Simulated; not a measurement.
Property card for Cr

Cr:
```xyz
2
Lattice="2.9592 0.0000 0.0000 0.0000 2.9592 0.0000 0.0000 0.0000 2.9592" Properties=species:S:1:pos:R:3 pbc="T T T"
Cr     0.0000     0.0000     0.0000
Cr     1.4796     1.4796     1.4796
```
The run is spin-polarised; directions of the spins, atom by atom: ↓ ↑.

Space group Im-3m (No. 229), bcc (W type); conventional cell a = b = c = 2.9592 Å, α = β = γ = 90.00°.

Method: DFT-r²SCAN with PAW potentials. Structure relaxed to zero pressure with the same functional. Other levels are named where they apply.

**Cell and energy**

```yaml
volume_per_atom: 12.96 Å³
density: 6.66 g/cm³
```

**Electronic structure**

```yaml
electronic_character: metallic (no gap)
Density of states at the Fermi level: 0.10 states/eV per atom (mean over ±0.08 eV)
```

**Magnetism**

```yaml
magnetic_order: antiferromagnetic
net_moment: 0.00 μB per atom
```

**Mechanics**

```yaml
Bulk modulus (Birch–Murnaghan fit): 1080 kbar
Pressure derivative B′: 4.8
mechanical_stability: stable (all eigenvalues of C positive)
hill_bulk_and_shear_moduli: 105 and 121 GPa
Young's modulus: 263 GPa
Poisson's ratio: 0.08
debye_temperature_from_the_elastic_constants: 590 K
```

Measured values beside these (the calculation is for a static lattice, so differences also hold thermal and zero-point effects unless the basis says static lattice):

| quantity | measured | r²SCAN | basis and source |
|---|---|---|---|
| a (Å) | 2.877 | 2.959 | static lattice; 0 K; corrected for temperature and zero-point phonon effects; as given in H. Levämäki, M. P. J. Punkkinen, K. Kokko et al., Physical Review B (2014), arXiv:1402.3671 |
| B₀ (GPa) | 194 | 108 | static lattice; 0 K; corrected for temperature and zero-point phonon effects; sources disagree; as given in H. Levämäki, M. P. J. Punkkinen, K. Kokko et al., Physical Review B (2014), arXiv:1402.3671 |

Symmetry was held in the r²SCAN relaxation, as lowered by the spin order. The final state is antiferromagnetic, chosen from 4 collinear starts compared on coarse meshes (ties went to the first, and starts can fall back to one state), not a proven ground state. Textbook magnetic order: a spin-density-wave antiferromagnet. Other orbital occupations within this spin state were not tried. For itinerant 3d metals, meta-GGAs of the SCAN family and hybrids are commonly reported to give too large moments. As this level gives no gap, shear constants depend on the k-mesh and smearing (Fermi–Dirac, 0.1 eV here). Point labels and valley counts follow the cell and symmetry of the run, lower than the named group.

Potentials: the later of the program's two PAW sets.
